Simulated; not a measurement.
TaS3:
```xyz
24
Lattice="9.6292 0.0000 0.0000 0.0000 3.3516 0.0000 -4.5682 0.0000 14.1075" Properties=species:S:1:pos:R:3 pbc="T T T"
Ta     4.0581     2.5137     1.6657
Ta     1.0029     0.8379    12.4418
Ta    -2.6192     2.5137    11.2512
Ta     7.6802     0.8379     2.8563
Ta    -0.5645     2.5137     6.4755
Ta     5.6255     0.8379     7.6320
S     -0.6749     2.5137    13.2024
S      5.7359     0.8379     0.9051
S      2.8755     2.5137    12.6973
S      2.1855     0.8379     1.4102
S      1.9291     2.5137    10.8185
S      3.1319     0.8379     3.2890
S      8.4104     2.5137     1.2065
S     -3.3493     0.8379    12.9009
S     -0.3780     2.5137     3.9096
S      5.4390     0.8379    10.1979
S      5.9017     2.5137     3.4701
S     -0.8407     0.8379    10.6374
S      3.7911     2.5137     8.0170
S      1.2699     0.8379     6.0904
S     -2.3321     2.5137     8.3716
S      7.3932     0.8379     5.7359
S      4.5403     2.5137     6.0871
S      0.5207     0.8379     8.0204
```

Relaxed with r²SCAN+D4. Special points in fractions of this cell's reciprocal vectors: Γ (0.000, 0.000, 0.000); Z (0.000, 0.500, 0.000); D (0.000, 0.500, 0.500); B (0.000, 0.000, 0.500); A (-0.500, 0.000, 0.500); E (-0.500, 0.500, 0.500); C2 (-0.500, 0.500, 0.000); Y2 (-0.500, 0.000, 0.000).

**Question.** List the band energies nearest the Fermi level at these points for r²SCAN+D4 (plane waves, PAW).

**Answer.** In eV from the Fermi level; about four levels below and three above (degenerate sets whole), none deeper than 8.9 eV; points with the same levels are listed once.

```csv
k,below,above
Γ,-0.72 -0.67 -0.61 -0.41,0.12 0.66 0.88
Z,-2.25 -2.25 -1.27 -1.27,1.05 1.05 1.59 1.59
D,-2.18 -2.18 -1.29 -1.29,1.02 1.02 1.57 1.57
B,-0.77 -0.74 -0.61 -0.40,0.27 0.64 0.98
A,-0.81 -0.70 -0.42 -0.38,0.32 0.51 0.88
E,-2.25 -2.25 -1.32 -1.32,0.97 0.97 1.59 1.59
C2,-2.26 -2.26 -1.35 -1.35,0.95 0.95 1.53 1.53
Y2,-0.86 -0.86 -0.47 -0.38,0.48 0.50 0.99
```

Space group P2_1/m. The first step of the workflow began from a Materials Project structure, measured or hypothetical; the Crystallography Open Database files this formula in space group No. 11, but the cells were not matched. Whether it is the stable phase at ambient conditions was not checked. The r²SCAN+D4 relaxation kept the symmetry of its start; its stability against distortions is not shown here. No spin polarisation was allowed. The measured gap is 0.18 eV (Peierls (charge-density-wave) gap 2Δ*, photoconduction spectrum; not a band gap of the undistorted cell; 0 K or low temperature; as given in V.E. Minakova, V.F. Nasretdinova, S.V. Zaitsev-Zotov, Physica B Condensed Matter (2014), arXiv:1411.0167). The undistorted cell computed here is a metal: bands cross the Fermi level between the listed points, so its levels can't be compared with that gap. Scalar-relativistic: spin–orbit coupling is off unless named, which matters more the heavier the elements.

Potentials: the later of the program's two PAW sets.
